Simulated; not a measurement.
**Property card for ScCuO2**

ScCuO2:
```
CELL_PARAMETERS angstrom
      1.58368     0.91434     5.58561
     -1.58368     0.91434     5.58561
      0.00000    -1.82868     5.58561
ATOMIC_POSITIONS crystal
  Sc 0.50000 0.50000 0.50000
  Cu 0.00000 0.00000 0.00000
  O  0.89328 0.89328 0.89328
  O  0.10672 0.10672 0.10672
```

Space group R-3m (No. 166); conventional cell a = b = 3.167 Å, c = 16.757 Å, α = β = 90.00°, γ = 120.00°.

Method: DFT-LDA with PAW potentials. Structure relaxed to zero pressure with the same functional. Other levels are named where they apply.

Cell and energy:

- Volume per atom: 12.13 Å³
- Density: 4.81 g/cm³
- Formation energy from the elements (no fitted shifts): -2.49 eV/atom

Electronic structure:

- Band gap: 2.18 eV (direct)
- Valence-band maximum: at L
- Conduction-band minimum: at L (3 equivalent valleys)
- Electron effective mass: 0.30, 0.91, 1.9 mₑ (principal values)
- Hole effective mass: 0.32, 2.1, 30 mₑ (principal values)

Dielectric response:

* **Electronic dielectric constant ε∞ (DFPT)**: 6.39 (xx = yy), 5.64 (zz)
* **Static dielectric constant ε0 (ions relaxed, cell fixed)**: 15.2 (xx = yy), 9.01 (zz)
* **Born charges (a third of the trace)**: Sc +4.06, Cu +0.61, O -2.33 e

Phonons:

Highest zone-centre frequency (without LO–TO term): 719 cm⁻¹
Zone-centre stability: no imaginary mode at Γ

Measured values beside these (the calculation is for a static lattice, so differences also hold thermal and zero-point effects unless the basis says static lattice):

| quantity | measured | LDA | basis and source |
|---|---|---|---|
| gap (eV) | 3.93 | 2.18 | optical gap; temperature not stated; as given in Xiaoming Wang, Weiwei Meng, Yanfa Yan, Journal of Applied Physics (2017), arXiv:1706.03877 |

The workflow started from a Materials Project entry (that database holds measured and hypothetical structures alike); the Crystallography Open Database files this formula in space group No. 166, but the cells were not matched. Its standing as an ambient phase is unchecked. The LDA relaxation kept the symmetry of its start. No spin polarisation was allowed. No Hubbard U is applied. The references are the lowest solids computed at this level, not always the standard phases (solids in place of the gases).

Potentials: the later of the program's two PAW sets.
